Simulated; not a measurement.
With PBE+D3(BJ) in a plane-wave PAW code, Co in the hcp (Mg type) structure (P6_3/mmc) relaxes to a = 2.470 Å, c = 3.990 Å. Co has 12 nearest neighbours from 2.45 Å (anticuboctahedral).

Electronic character: metallic (no gap). The magnetic state found is ferromagnetic. The net moment is 1.59 μB per atom.

Measured, for comparison: V (Å³/atom) 10.96 [static lattice; 0 K; as given in K. Lejaeghere, V. Van Speybroeck, G. Van Oost et al., Critical reviews in solid state and materials sciences (2013), arXiv:1204.2733] against 10.54. The calculation is for a static lattice.

The PBE+D3(BJ) relaxation kept the symmetry of its start. Magnetic state: ferromagnetic, chosen from 5 collinear starts compared on coarse meshes (ties went to the first, and starts can fall back to one state), not a proven ground state. Textbook magnetic order: ferromagnetic. The pairwise dispersion correction was not fitted to metals. Axis ratios of metals converge slowly with the k-mesh, so a and c are less sure than the volume.

Potentials: the earlier of the program's two PAW sets.
